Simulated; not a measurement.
NiSb (NiAs type, P6_3/mmc), plane-wave PAW PBEsol, all energies at zero smearing, with the estimated change up to a 700 eV cutoff added, with one set of potentials and settings (totals compare only within such a set). Cell of 4 atoms (2 Ni, 2 Sb): -24427.367 eV.

| element | reference phase | E (eV/atom) |
|---|---|---|
| Ni | Fm-3m, 1 atoms in the cell, spin-polarised | -5804.9762 |
| Sb | R-3m, 2 atoms in the cell | -6408.0873 |

Formation energy per atom, worked out: (-24427.367 − 2×(-5804.9762) − 2×(-6408.0873))/4 = -0.310 eV/atom (-30 kJ per mol of atoms), at 0 K, without zero-point energy or fitted corrections.

Measured, for comparison: ΔH_f (eV/atom) -0.34 [room temperature; 298 K; sources disagree; as given in Yubo Zhang, Daniil A. Kitchaev, Julia Yang et al., npj Computational Materials (2018), doi:10.1038/s41524-018-0065-z] against -0.31. The calculation is for a static lattice.

The cell was relaxed with PBEsol under the symmetry of its start; of distortions, only those at the zone centre were tested. No spin polarisation was allowed. The references are the lowest solids computed at this level, not always the standard phases. Scalar-relativistic: spin–orbit coupling is off unless named, which matters more the heavier the elements.

Potentials: the later of the program's two PAW sets.
